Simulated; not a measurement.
# PH2O+ (singlet): trial inputs and their diagnosis

2 inputs are run for PH2O+ (singlet) as typed; the log has to tell whether the result can be used and what must change.

The runs use an electronic-structure code, Gaussian basis; the settings change from run to run.

27 further runs of the same task are left out: 4 for a known fault of the program, 11 that didn't finish, 12 set aside as unsound or not needed.

## (1) What is computed

The geometry is a PBE0/def2-TZVP stationary point (not a proven minimum) of the parent state, kept for this charge and spin.

4 atoms, charge 1, spin multiplicity 1.

Atoms are counted from 1 here; the program's logs count them from 0.

Bond lengths: O1–P2 1.488 Å, P2–H3 1.397 Å, P2–H4 1.397 Å. Angles: O1–P2–H3 123.4°, O1–P2–H4 123.4°, H3–P2–H4 113.3°.

Coordinates:

```xyz
4
H2OP
O     0.00000    0.00000    1.03378
P     0.00000    0.00000   -0.45443
H     0.00000   -1.16685   -1.22258
H     0.00000    1.16685   -1.22258
```

## (2) Try 1

Input file in.yaml:

```yaml
crystal:
  periodic: [false, false, false]
  atoms:
    - {symbol: O, position_ang: [0.000000, 0.000000, 1.033778]}
    - {symbol: P, position_ang: [0.000000, 0.000000, -0.454425]}
    - {symbol: H, position_ang: [0.000000, -1.166853, -1.222577]}
    - {symbol: H, position_ang: [0.000000, 1.166853, -1.222577]}
basis:
  gaussian: {orbitals: def2-mTZVP}
total_charge: 1
magnetization: {spin_polarized: false}
correlation: {method: ccsd_t, frozen_orbitals: {O: 20}}
```

Launch:

```console
$ dft run in.yaml --threads 1 --pin off --events-out ev --progress --plain --max-ram 2393MiB
```

Standard output:

```text
Functional definition: HF
  name "HF"
  cite "Fock, Z. Phys. 61, 126 (1930) doi:10.1007/BF01340294"
  parent pbe
  exchange = exact_x
  correlation = 0
Error: "frozen_orbitals" has no count for P
```

It took 0.16 s on 1 thread of Intel Xeon at 2.50GHz, shared host.

**Diagnosis.** The run was refused. The frozen-orbital counts are incomplete or too large. To mend it, leave frozen_orbitals out, or give each element a count that its core has.

## (3) Try 2

Input file in.yaml:

```yaml
crystal:
  periodic: [false, false, false]
  atoms:
    - {symbol: O, position_ang: [0.000000, 0.000000, 1.033778]}
    - {symbol: P, position_ang: [0.000000, 0.000000, -0.454425]}
    - {symbol: H, position_ang: [0.000000, -1.166853, -1.222577]}
    - {symbol: H, position_ang: [0.000000, 1.166853, -1.222577]}
basis:
  gaussian: {orbitals: cc-pVDZ, point_charges: [{charge: 1.00, position_ang: [2.967, 0.521, 0.524]}]}
total_charge: 1
correlation: {active_space: {ras: {orbitals: [12, 0, 30], electrons: 24, max_holes: 2, max_particles: 2}, fixed_orbitals: true}}
symmetry: c1
```

Same command.

Standard output:

```text
Error: YAML parse error: error: line 12 column 1: unknown field `symmetry`, expected one of crystal, accuracy, basis, kpoints, hamiltonian, magnetization, projection, total_charge, correlation, batch, efield, external_charges, scf, relax, neb, saddle, md, ramp, phonons, dielectric, real_time, elastic, magnetic_configurations, gw, evaluate, workflow, output, checkpoint, execution
  --> <input>:12:1
   |
10 | total_charge: 1
11 | correlation: {active_space: {ras: {orbitals: [12, 0, 30], electro…
12 | symmetry: c1
   | ^ unknown field `symmetry`, expected one of crystal, accuracy, basis, kpoints, hamiltonian, magnetization, projection, total_charge, correlation, batch, efield, external_charges, scf, relax, neb, saddle, md, ramp, phonons, dielectric, real_time, elastic, magnetic_configurations, gw, evaluate, workflow, output, checkpoint, execution
```

Run time: 0.03 s. Hardware: 1 thread of Intel Xeon at 2.50GHz, shared host.

**Diagnosis.** The run was refused. The input holds a key that the program doesn't read here. Cure: remove it or spell it as the reference does.

## (4) How the runs ended

```
try                      level    ended                                                     cause    time
  1  CCSD(T) on RHF/def2-mTZVP  refused     the frozen-orbital counts are incomplete or too large  0.16 s
  2               CISD/cc-pVDZ  refused  the input holds a key that the program doesn't read here  0.03 s
```

2 refused.
